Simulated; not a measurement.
# Li₂ (singlet): PBE, r2SCAN, B97M-V, PBE0, B3LYP over a series of basis sets

Aim: see how these functionals change with the basis for Li₂ (singlet), beside the wave-function levels in the same sets.

The runs use an electronic-structure code, Gaussian basis; all electrons in the functionals.

To be run: PBE, r2SCAN, B97M-V, PBE0, B3LYP, at STO-3G; 6-31G; cc-pVDZ; 6-31G*; cc-pVTZ; cc-pVQZ.

21 further runs of the same task are left out: 7 for a known fault of the program, 5 that didn't finish, 9 set aside as unsound or not needed.

## Step 1: What is computed

The geometry is an MP2(full)/6-31G* stationary point (not a proven minimum).

2 atoms, charge 0, spin multiplicity 1.

Atoms are counted from 1 here; the program's logs count them from 0.

No contacts short enough for the rule that draws bonds.

No dispersion term is added; B97M-V holds VV10 nonlocal correlation. B3LYP takes the VWN-RPA correlation.

## Step 2: PBE, STO-3G

The input, in.yaml:

```yaml
crystal:
  periodic: [false, false, false]
  atoms:
    - {symbol: Li, position_ang: [0.000000, 0.000000, 0.000000]}
    - {symbol: Li, position_ang: [0.000000, 0.000000, 2.773060]}
basis:
  gaussian: {orbitals: STO-3G}
magnetization: {spin_polarized: true, initial_magnetization: 0}
hamiltonian: {xc: {name: PBE}}
output: {orbitals: {seedname: orbitals}}
```

Started as:

```sh
dft run in.yaml --threads 1 --pin off --events-out ev --progress --plain --max-ram 2393MiB
```

The log of the run, cut to the lines that bear on the results:

```text
Functional definition: PBE
  name "PBE"
  cite "Perdew, Burke & Ernzerhof, Phys. Rev. Lett. 77, 3865 (1996) doi:10.1103/PhysRevLett.77.3865"
  parent pbe
[...]
117 factors; integrals over basis functions are off by at most 1.9e-3 eV
[...]
mean field -400.48068868 eV, -14.7173938534 hartree, gradient 4.7e-6 eV, S^2 0.000000; 6 other end points of the search recorded, 0 dependent functions left out
reference -400.48071845 eV, -14.7173949475 hartree; 3, 3 occupied and 7, 7 virtual orbitals, 117 factors
Total energy: -400.48071845 eV, -14.7173949475 hartree
```

Run time: 0.75 s. Hardware: 1 thread of AMD EPYC 7R43, shared host.

From the report: ⟨S²⟩ of the determinant 0.000 (pure singlet: 0.00).

## Step 3: PBE, 6-31G

Changes to in.yaml since step 2:

```diff
@@ -6,3 +6,3 @@
 basis:
-  gaussian: {orbitals: STO-3G}
+  gaussian: {orbitals: 6-31G}
 magnetization: {spin_polarized: true, initial_magnetization: 0}
```

Same command.

The log of the run, cut to the lines that bear on the results:

```text
Functional definition: PBE
  name "PBE"
  cite "Perdew, Burke & Ernzerhof, Phys. Rev. Lett. 77, 3865 (1996) doi:10.1103/PhysRevLett.77.3865"
  parent pbe
[...]
252 factors; integrals over basis functions are off by at most 8.2e-5 eV
[...]
mean field -406.83008450 eV, -14.9507298460 hartree, gradient 1.9e-5 eV, S^2 0.000000; 6 other end points of the search recorded, 0 dependent functions left out
reference -406.83011370 eV, -14.9507309190 hartree; 3, 3 occupied and 15, 15 virtual orbitals, 252 factors
Total energy: -406.83011370 eV, -14.9507309190 hartree
```

Run time: 0.87 s. Hardware: 1 thread of AMD EPYC 7R43, shared host.

From the report: ⟨S²⟩ of the determinant 0.000 (pure singlet: 0.00).

## Step 4: PBE, cc-pVDZ

Changes to in.yaml since step 3:

```diff
@@ -6,3 +6,3 @@
 basis:
-  gaussian: {orbitals: 6-31G}
+  gaussian: {orbitals: cc-pVDZ}
 magnetization: {spin_polarized: true, initial_magnetization: 0}
```

Same command.

The log of the run, cut to the lines that bear on the results:

```text
Functional definition: PBE
  name "PBE"
  cite "Perdew, Burke & Ernzerhof, Phys. Rev. Lett. 77, 3865 (1996) doi:10.1103/PhysRevLett.77.3865"
  parent pbe
[...]
250 factors; their error is unknown
[...]
mean field -406.88031581 eV, -14.9525758127 hartree, gradient 4.6e-6 eV, S^2 0.000000; 6 other end points of the search recorded, 0 dependent functions left out
reference -406.88034787 eV, -14.9525769906 hartree; 3, 3 occupied and 25, 25 virtual orbitals, 250 factors
Total energy: -406.88034787 eV, -14.9525769906 hartree
```

Wall time 1.2 s (1 thread of AMD EPYC 7R43, shared host).

From the report: ⟨S²⟩ of the determinant 0.000 (pure singlet: 0.00).

## Step 5: PBE, 6-31G*

Changes to in.yaml since step 4:

```diff
@@ -6,3 +6,3 @@
 basis:
-  gaussian: {orbitals: cc-pVDZ}
+  gaussian: {orbitals: "6-31G*"}
 magnetization: {spin_polarized: true, initial_magnetization: 0}
```

The command is unchanged.

The log of the run, cut to the lines that bear on the results:

```text
Functional definition: PBE
  name "PBE"
  cite "Perdew, Burke & Ernzerhof, Phys. Rev. Lett. 77, 3865 (1996) doi:10.1103/PhysRevLett.77.3865"
  parent pbe
[...]
238 factors; their error is unknown
[...]
mean field -406.84240923 eV, -14.9511827715 hartree, gradient 2.9e-6 eV, S^2 0.000000; 6 other end points of the search recorded, 0 dependent functions left out
reference -406.84243836 eV, -14.9511838420 hartree; 3, 3 occupied and 27, 27 virtual orbitals, 238 factors
Total energy: -406.84243836 eV, -14.9511838420 hartree
```

Run time: 1.3 s. Hardware: 1 thread of AMD EPYC 7R43, shared host.

From the report: ⟨S²⟩ of the determinant 0.000 (pure singlet: 0.00).

## Step 6: PBE, cc-pVTZ

Changes to in.yaml since step 5:

```diff
@@ -6,3 +6,3 @@
 basis:
-  gaussian: {orbitals: "6-31G*"}
+  gaussian: {orbitals: cc-pVTZ}
 magnetization: {spin_polarized: true, initial_magnetization: 0}
```

Same command.

The log of the run, cut to the lines that bear on the results:

```text
Functional definition: PBE
  name "PBE"
  cite "Perdew, Burke & Ernzerhof, Phys. Rev. Lett. 77, 3865 (1996) doi:10.1103/PhysRevLett.77.3865"
  parent pbe
[...]
256 factors; their error is unknown
[...]
mean field -406.91891004 eV, -14.9539941243 hartree, gradient 6.5e-6 eV, S^2 0.000000; 6 other end points of the search recorded, 0 dependent functions left out
reference -406.91894246 eV, -14.9539953160 hartree; 3, 3 occupied and 57, 57 virtual orbitals, 256 factors
Total energy: -406.91894246 eV, -14.9539953160 hartree
```

Run time: 2.5 s. Hardware: 1 thread of AMD EPYC 7R43, shared host.

From the report: ⟨S²⟩ of the determinant 0.000 (pure singlet: 0.00).

## Step 7: PBE, cc-pVQZ

Changes to in.yaml since step 6:

```diff
@@ -6,3 +6,3 @@
 basis:
-  gaussian: {orbitals: cc-pVTZ}
+  gaussian: {orbitals: cc-pVQZ}
 magnetization: {spin_polarized: true, initial_magnetization: 0}
```

Launched as before.

The log of the run, cut to the lines that bear on the results:

```text
Functional definition: PBE
  name "PBE"
  cite "Perdew, Burke & Ernzerhof, Phys. Rev. Lett. 77, 3865 (1996) doi:10.1103/PhysRevLett.77.3865"
  parent pbe
[...]
316 factors; their error is unknown
[...]
mean field -406.93501624 eV, -14.9545860163 hartree, gradient 7.3e-6 eV, S^2 0.000000; 5 other end points of the search recorded, 0 dependent functions left out
reference -406.93505368 eV, -14.9545873924 hartree; 3, 3 occupied and 107, 107 virtual orbitals, 316 factors
Total energy: -406.93505368 eV, -14.9545873924 hartree
```

Wall time 4.2 s (1 thread of AMD EPYC 7R43, shared host).

From the report: ⟨S²⟩ of the determinant 0.000 (pure singlet: 0.00).

## Step 8: r2SCAN, STO-3G

The input, in.yaml:

```yaml
crystal:
  periodic: [false, false, false]
  atoms:
    - {symbol: Li, position_ang: [0.000000, 0.000000, 0.000000]}
    - {symbol: Li, position_ang: [0.000000, 0.000000, 2.773060]}
basis:
  gaussian: {orbitals: STO-3G}
magnetization: {spin_polarized: true, initial_magnetization: 0}
hamiltonian: {xc: {name: r2SCAN}}
```

Launched as before.

The log of the run, cut to the lines that bear on the results:

```text
Functional definition: r2SCAN
  name "r2SCAN"
  cite "Furness, Kaplan, Ning, Perdew & Sun, J. Phys. Chem. Lett. 11, 8208 (2020) doi:10.1021/acs.jpclett.0c02405"
  cite "Furness, Kaplan, Ning, Perdew & Sun, J. Phys. Chem. Lett. 11, 9248 (2020) doi:10.1021/acs.jpclett.0c03077"
  parent r2scan
[...]
117 factors; integrals over basis functions are off by at most 1.9e-3 eV
[...]
mean field -401.39534959 eV, -14.7510070218 hartree, gradient 1.7e-5 eV, S^2 0.149186; 7 other end points of the search recorded, 0 dependent functions left out
reference -401.39536934 eV, -14.7510077475 hartree; 3, 3 occupied and 7, 7 virtual orbitals, 117 factors
Total energy: -401.39536934 eV, -14.7510077475 hartree
```

Wall time 2.6 s (1 thread of AMD EPYC 7R43, shared host).

From the report: ⟨S²⟩ of the determinant 0.149 (pure singlet: 0.00).

## Step 9: r2SCAN, 6-31G

Changes to in.yaml since step 8:

```diff
@@ -6,3 +6,3 @@
 basis:
-  gaussian: {orbitals: STO-3G}
+  gaussian: {orbitals: 6-31G}
 magnetization: {spin_polarized: true, initial_magnetization: 0}
```

The command is unchanged.

The log of the run, cut to the lines that bear on the results:

```text
Functional definition: r2SCAN
  name "r2SCAN"
  cite "Furness, Kaplan, Ning, Perdew & Sun, J. Phys. Chem. Lett. 11, 8208 (2020) doi:10.1021/acs.jpclett.0c02405"
  cite "Furness, Kaplan, Ning, Perdew & Sun, J. Phys. Chem. Lett. 11, 9248 (2020) doi:10.1021/acs.jpclett.0c03077"
  parent r2scan
[...]
252 factors; integrals over basis functions are off by at most 8.2e-5 eV
[...]
mean field -407.71453412 eV, -14.9832327701 hartree, gradient 6.3e-6 eV, S^2 0.035146; 9 other end points of the search recorded, 0 dependent functions left out
reference -407.71456424 eV, -14.9832338768 hartree; 3, 3 occupied and 15, 15 virtual orbitals, 252 factors
Total energy: -407.71456424 eV, -14.9832338768 hartree
```

It took 3.5 s on 1 thread of AMD EPYC 7R43, shared host.

From the report: ⟨S²⟩ of the determinant 0.035 (pure singlet: 0.00).

## Step 10: r2SCAN, cc-pVDZ

Changes to in.yaml since step 9:

```diff
@@ -6,3 +6,3 @@
 basis:
-  gaussian: {orbitals: 6-31G}
+  gaussian: {orbitals: cc-pVDZ}
 magnetization: {spin_polarized: true, initial_magnetization: 0}
```

Launched as before.

The log of the run, cut to the lines that bear on the results:

```text
Functional definition: r2SCAN
  name "r2SCAN"
  cite "Furness, Kaplan, Ning, Perdew & Sun, J. Phys. Chem. Lett. 11, 8208 (2020) doi:10.1021/acs.jpclett.0c02405"
  cite "Furness, Kaplan, Ning, Perdew & Sun, J. Phys. Chem. Lett. 11, 9248 (2020) doi:10.1021/acs.jpclett.0c03077"
  parent r2scan
[...]
250 factors; their error is unknown
[...]
mean field -407.79245774 eV, -14.9860964103 hartree, gradient 4.0e-6 eV, S^2 0.006499; 8 other end points of the search recorded, 0 dependent functions left out
reference -407.79250043 eV, -14.9860979792 hartree; 3, 3 occupied and 25, 25 virtual orbitals, 250 factors
Total energy: -407.79250043 eV, -14.9860979792 hartree
```

Wall time 7 s (1 thread of AMD EPYC 7R43, shared host).

From the report: ⟨S²⟩ of the determinant 0.006 (pure singlet: 0.00).

## Step 11: r2SCAN, 6-31G*

Changes to in.yaml since step 10:

```diff
@@ -6,3 +6,3 @@
 basis:
-  gaussian: {orbitals: cc-pVDZ}
+  gaussian: {orbitals: "6-31G*"}
 magnetization: {spin_polarized: true, initial_magnetization: 0}
```

Launched as before.

The log of the run, cut to the lines that bear on the results:

```text
Functional definition: r2SCAN
  name "r2SCAN"
  cite "Furness, Kaplan, Ning, Perdew & Sun, J. Phys. Chem. Lett. 11, 8208 (2020) doi:10.1021/acs.jpclett.0c02405"
  cite "Furness, Kaplan, Ning, Perdew & Sun, J. Phys. Chem. Lett. 11, 9248 (2020) doi:10.1021/acs.jpclett.0c03077"
  parent r2scan
[...]
238 factors; their error is unknown
[...]
mean field -407.73310620 eV, -14.9839152815 hartree, gradient 7.8e-6 eV, S^2 0.033302; 9 other end points of the search recorded, 0 dependent functions left out
reference -407.73313609 eV, -14.9839163797 hartree; 3, 3 occupied and 27, 27 virtual orbitals, 238 factors
Total energy: -407.73313609 eV, -14.9839163797 hartree
```

Wall time 4.5 s (1 thread of AMD EPYC 7R43, shared host).

From the report: ⟨S²⟩ of the determinant 0.033 (pure singlet: 0.00).

## Step 12: r2SCAN, cc-pVTZ

Changes to in.yaml since step 11:

```diff
@@ -6,4 +6,5 @@
 basis:
-  gaussian: {orbitals: "6-31G*"}
+  gaussian: {orbitals: cc-pVTZ}
 magnetization: {spin_polarized: true, initial_magnetization: 0}
 hamiltonian: {xc: {name: r2SCAN}}
+output: {forces: true}
```

Same command.

The log of the run, cut to the lines that bear on the results:

```text
Functional definition: r2SCAN
  name "r2SCAN"
  cite "Furness, Kaplan, Ning, Perdew & Sun, J. Phys. Chem. Lett. 11, 8208 (2020) doi:10.1021/acs.jpclett.0c02405"
  cite "Furness, Kaplan, Ning, Perdew & Sun, J. Phys. Chem. Lett. 11, 9248 (2020) doi:10.1021/acs.jpclett.0c03077"
  parent r2scan
[...]
256 factors; their error is unknown
[...]
mean field -407.83380411 eV, -14.9876158614 hartree, gradient 6.2e-6 eV, S^2 0.000000; 5 other end points of the search recorded, 0 dependent functions left out
[...]
reference -407.83384657 eV, -14.9876174218 hartree; 3, 3 occupied and 57, 57 virtual orbitals, 256 factors
Total energy: -407.83384657 eV, -14.9876174218 hartree
Atom 0 at     0.000000     0.000000     0.000000 Å, force     0.000000    -0.000000     0.035378 eV/Å
Atom 1 at     0.000000     0.000000     2.773060 Å, force    -0.000000     0.000000    -0.035378 eV/Å
Dipole moment:    -0.000000    -0.000000     0.000000 e Å
```

Wall time 7 s (1 thread of AMD EPYC 7R43, shared host).

From the report: ⟨S²⟩ of the determinant 0.000 (pure singlet: 0.00).

## Step 13: r2SCAN, cc-pVQZ

Changes to in.yaml since step 12:

```diff
@@ -6,5 +6,4 @@
 basis:
-  gaussian: {orbitals: cc-pVTZ}
+  gaussian: {orbitals: cc-pVQZ}
 magnetization: {spin_polarized: true, initial_magnetization: 0}
 hamiltonian: {xc: {name: r2SCAN}}
-output: {forces: true}
```

Same command.

The log of the run, cut to the lines that bear on the results:

```text
Functional definition: r2SCAN
  name "r2SCAN"
  cite "Furness, Kaplan, Ning, Perdew & Sun, J. Phys. Chem. Lett. 11, 8208 (2020) doi:10.1021/acs.jpclett.0c02405"
  cite "Furness, Kaplan, Ning, Perdew & Sun, J. Phys. Chem. Lett. 11, 9248 (2020) doi:10.1021/acs.jpclett.0c03077"
  parent r2scan
[...]
316 factors; their error is unknown
[...]
mean field -407.84166775 eV, -14.9879048448 hartree, gradient 8.2e-6 eV, S^2 0.000000; 5 other end points of the search recorded, 0 dependent functions left out
reference -407.84172027 eV, -14.9879067749 hartree; 3, 3 occupied and 107, 107 virtual orbitals, 316 factors
Total energy: -407.84172027 eV, -14.9879067749 hartree
```

Wall time 12 s (1 thread of AMD EPYC 7R43, shared host).

From the report: ⟨S²⟩ of the determinant 0.000 (pure singlet: 0.00).

## Step 14: B97M-V, STO-3G

Changes to in.yaml since step 13:

```diff
@@ -6,4 +6,4 @@
 basis:
-  gaussian: {orbitals: cc-pVQZ}
+  gaussian: {orbitals: STO-3G}
 magnetization: {spin_polarized: true, initial_magnetization: 0}
-hamiltonian: {xc: {name: r2SCAN}}
+hamiltonian: {xc: {name: B97M-V}}
```

Launched as before.

The log of the run, cut to the lines that bear on the results:

```text
Functional definition: B97M-V
  name "B97M-V"
  cite "Mardirossian & Head-Gordon, J. Chem. Phys. 142, 074111 (2015) doi:10.1063/1.4907719"
  cite "Becke, J. Chem. Phys. 107, 8554 (1997) doi:10.1063/1.475007"
  cite "Vydrov & Van Voorhis, J. Chem. Phys. 133, 244103 (2010) doi:10.1063/1.3521275"
  # Of w^i u^j: cxij and so on, Table III.
[...]
  gx(w, u) = cx00 + cx01*u + cx02*u^2 + (cx10 + cx11*u)*w
[...]
      + integral(e_c_pw_mod_opposite_spin*gos(b97_w_opposite, b97_u_opposite)) + vv10(b, c)
117 factors; integrals over basis functions are off by at most 1.9e-3 eV
[...]
mean field -402.91787379 eV, -14.8069587544 hartree, gradient 3.7e-6 eV, S^2 0.053816; 5 other end points of the search recorded, 0 dependent functions left out
reference -402.91791939 eV, -14.8069604300 hartree; 3, 3 occupied and 7, 7 virtual orbitals, 117 factors
Total energy: -402.91791939 eV, -14.8069604300 hartree
```

Run time: 2.9 s. Hardware: 1 thread of AMD EPYC 7R43, shared host.

From the report: ⟨S²⟩ of the determinant 0.054 (pure singlet: 0.00).

## Step 15: B97M-V, 6-31G

Changes to in.yaml since step 14:

```diff
@@ -6,3 +6,3 @@
 basis:
-  gaussian: {orbitals: STO-3G}
+  gaussian: {orbitals: 6-31G}
 magnetization: {spin_polarized: true, initial_magnetization: 0}
```

Same command.

The log of the run, cut to the lines that bear on the results:

```text
Functional definition: B97M-V
  name "B97M-V"
  cite "Mardirossian & Head-Gordon, J. Chem. Phys. 142, 074111 (2015) doi:10.1063/1.4907719"
  cite "Becke, J. Chem. Phys. 107, 8554 (1997) doi:10.1063/1.475007"
  cite "Vydrov & Van Voorhis, J. Chem. Phys. 133, 244103 (2010) doi:10.1063/1.3521275"
  # Of w^i u^j: cxij and so on, Table III.
[...]
  gx(w, u) = cx00 + cx01*u + cx02*u^2 + (cx10 + cx11*u)*w
[...]
      + integral(e_c_pw_mod_opposite_spin*gos(b97_w_opposite, b97_u_opposite)) + vv10(b, c)
252 factors; integrals over basis functions are off by at most 8.2e-5 eV
[...]
mean field -409.37176015 eV, -15.0441347034 hartree, gradient 4.2e-6 eV, S^2 0.008173; 6 other end points of the search recorded, 0 dependent functions left out
reference -409.37180521 eV, -15.0441363592 hartree; 3, 3 occupied and 15, 15 virtual orbitals, 252 factors
Total energy: -409.37180521 eV, -15.0441363592 hartree
```

It took 4.6 s on 1 thread of AMD EPYC 7R43, shared host.

From the report: ⟨S²⟩ of the determinant 0.008 (pure singlet: 0.00).

## Step 16: B97M-V, cc-pVDZ

Changes to in.yaml since step 15:

```diff
@@ -6,3 +6,3 @@
 basis:
-  gaussian: {orbitals: 6-31G}
+  gaussian: {orbitals: cc-pVDZ}
 magnetization: {spin_polarized: true, initial_magnetization: 0}
```

Same command.

The log of the run, cut to the lines that bear on the results:

```text
Functional definition: B97M-V
  name "B97M-V"
  cite "Mardirossian & Head-Gordon, J. Chem. Phys. 142, 074111 (2015) doi:10.1063/1.4907719"
  cite "Becke, J. Chem. Phys. 107, 8554 (1997) doi:10.1063/1.475007"
  cite "Vydrov & Van Voorhis, J. Chem. Phys. 133, 244103 (2010) doi:10.1063/1.3521275"
  # Of w^i u^j: cxij and so on, Table III.
[...]
  gx(w, u) = cx00 + cx01*u + cx02*u^2 + (cx10 + cx11*u)*w
[...]
  gos(w, u) = cos00 + cos01*u + cos03*u^3 + cos10*w + cos32*w^3*u^2
[...]
      + integral(e_c_pw_mod_opposite_spin*gos(b97_w_opposite, b97_u_opposite)) + vv10(b, c)
250 factors; their error is unknown
[...]
mean field -409.45991889 eV, -15.0473744772 hartree, gradient 7.9e-6 eV, S^2 0.019805; 7 other end points of the search recorded, 0 dependent functions left out
reference -409.45996943 eV, -15.0473763346 hartree; 3, 3 occupied and 25, 25 virtual orbitals, 250 factors
Total energy: -409.45996943 eV, -15.0473763346 hartree
```

Wall time 7 s (1 thread of AMD EPYC 7R43, shared host).

From the report: ⟨S²⟩ of the determinant 0.020 (pure singlet: 0.00).

## Step 17: B97M-V, 6-31G*

Changes to in.yaml since step 16:

```diff
@@ -6,3 +6,3 @@
 basis:
-  gaussian: {orbitals: cc-pVDZ}
+  gaussian: {orbitals: "6-31G*"}
 magnetization: {spin_polarized: true, initial_magnetization: 0}
```

The command is unchanged.

The log of the run, cut to the lines that bear on the results:

```text
Functional definition: B97M-V
  name "B97M-V"
  cite "Mardirossian & Head-Gordon, J. Chem. Phys. 142, 074111 (2015) doi:10.1063/1.4907719"
  cite "Becke, J. Chem. Phys. 107, 8554 (1997) doi:10.1063/1.475007"
  cite "Vydrov & Van Voorhis, J. Chem. Phys. 133, 244103 (2010) doi:10.1063/1.3521275"
  # Of w^i u^j: cxij and so on, Table III.
[...]
  gx(w, u) = cx00 + cx01*u + cx02*u^2 + (cx10 + cx11*u)*w
[...]
  gos(w, u) = cos00 + cos01*u + cos03*u^3 + cos10*w + cos32*w^3*u^2
[...]
      + integral(e_c_pw_mod_opposite_spin*gos(b97_w_opposite, b97_u_opposite)) + vv10(b, c)
238 factors; their error is unknown
[...]
mean field -409.39966597 eV, -15.0451602233 hartree, gradient 1.1e-5 eV, S^2 0.032817; 4 other end points of the search recorded, 0 dependent functions left out
reference -409.39971011 eV, -15.0451618455 hartree; 3, 3 occupied and 27, 27 virtual orbitals, 238 factors
Total energy: -409.39971011 eV, -15.0451618455 hartree
```

Wall time 4.4 s (1 thread of AMD EPYC 7R43, shared host).

From the report: ⟨S²⟩ of the determinant 0.033 (pure singlet: 0.00).

## Step 18: B97M-V, cc-pVTZ

Changes to in.yaml since step 17:

```diff
@@ -6,3 +6,3 @@
 basis:
-  gaussian: {orbitals: "6-31G*"}
+  gaussian: {orbitals: cc-pVTZ}
 magnetization: {spin_polarized: true, initial_magnetization: 0}
```

Launched as before.

The log of the run, cut to the lines that bear on the results:

```text
Functional definition: B97M-V
  name "B97M-V"
  cite "Mardirossian & Head-Gordon, J. Chem. Phys. 142, 074111 (2015) doi:10.1063/1.4907719"
  cite "Becke, J. Chem. Phys. 107, 8554 (1997) doi:10.1063/1.475007"
  cite "Vydrov & Van Voorhis, J. Chem. Phys. 133, 244103 (2010) doi:10.1063/1.3521275"
  # Of w^i u^j: cxij and so on, Table III.
[...]
  gx(w, u) = cx00 + cx01*u + cx02*u^2 + (cx10 + cx11*u)*w
[...]
  gos(w, u) = cos00 + cos01*u + cos03*u^3 + cos10*w + cos32*w^3*u^2
[...]
      + integral(e_c_pw_mod_opposite_spin*gos(b97_w_opposite, b97_u_opposite)) + vv10(b, c)
256 factors; their error is unknown
[...]
mean field -409.50608818 eV, -15.0490711674 hartree, gradient 6.1e-6 eV, S^2 0.019810; 5 other end points of the search recorded, 0 dependent functions left out
reference -409.50613841 eV, -15.0490730132 hartree; 3, 3 occupied and 57, 57 virtual orbitals, 256 factors
Total energy: -409.50613841 eV, -15.0490730132 hartree
```

Run time: 11 s. Hardware: 1 thread of AMD EPYC 7R43, shared host.

From the report: ⟨S²⟩ of the determinant 0.020 (pure singlet: 0.00).

## Step 19: B97M-V, cc-pVQZ

Changes to in.yaml since step 18:

```diff
@@ -6,3 +6,3 @@
 basis:
-  gaussian: {orbitals: cc-pVTZ}
+  gaussian: {orbitals: cc-pVQZ}
 magnetization: {spin_polarized: true, initial_magnetization: 0}
```

The command is unchanged.

The log of the run, cut to the lines that bear on the results:

```text
Functional definition: B97M-V
  name "B97M-V"
  cite "Mardirossian & Head-Gordon, J. Chem. Phys. 142, 074111 (2015) doi:10.1063/1.4907719"
  cite "Becke, J. Chem. Phys. 107, 8554 (1997) doi:10.1063/1.475007"
  cite "Vydrov & Van Voorhis, J. Chem. Phys. 133, 244103 (2010) doi:10.1063/1.3521275"
  # Of w^i u^j: cxij and so on, Table III.
[...]
  gx(w, u) = cx00 + cx01*u + cx02*u^2 + (cx10 + cx11*u)*w
[...]
  gos(w, u) = cos00 + cos01*u + cos03*u^3 + cos10*w + cos32*w^3*u^2
[...]
      + integral(e_c_pw_mod_opposite_spin*gos(b97_w_opposite, b97_u_opposite)) + vv10(b, c)
316 factors; their error is unknown
[...]
mean field -409.53808884 eV, -15.0502471700 hartree, gradient 5.0e-6 eV, S^2 0.000000; 3 other end points of the search recorded, 0 dependent functions left out
reference -409.53814232 eV, -15.0502491353 hartree; 3, 3 occupied and 107, 107 virtual orbitals, 316 factors
Total energy: -409.53814232 eV, -15.0502491353 hartree
```

It took 13 s on 1 thread of AMD EPYC 7R43, shared host; peak memory 0.32 GiB.

From the report: ⟨S²⟩ of the determinant 0.000 (pure singlet: 0.00).

(Part 1 of 2 ends here.)
